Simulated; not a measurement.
GeS (Pnma, No. 62), treated with PBE-D3(BJ) (PAW). The runs warned that an interatomic distance lies near a switch of the dispersion term, which can move the relaxed cell.

Numerical settings: plane-wave cutoff 520 eV, 16×14×6 k mesh (along the axes of the cell as run), Fermi–Dirac smearing 0.05 eV, scalar-relativistic PAW data made under PBE.

The cell is scaled about its equilibrium volume:

Shape and atoms are relaxed at each volume.

| V (Å³/atom) | P (GPa) | direct gap at Γ (eV) |
|---|---|---|
| 20.505 | 1.99 | 1.223 |
| 20.932 | 1.18 | 1.250 |
| 21.359 | 0.00 | 1.266 |
| 21.786 | -1.06 | 1.276 |
| 22.213 | -1.78 | 1.286 |

The gap at Γ does not follow one straight line over these volumes. It is not the smallest gap at the three smaller volumes: there the band gap on the k mesh is 1.08, 1.16 and 1.24 eV (the last at equilibrium), and it is this gap that compares with a measured band gap.

Measured, for comparison: band gap 1.65 eV (room temperature, not corrected to a static lattice, our sources range from 1.58 to 1.65; as tabulated in Setten et al. (2017), arXiv:1709.07349).

Spin–orbit coupling is not included.

The program is an electronic-structure code.
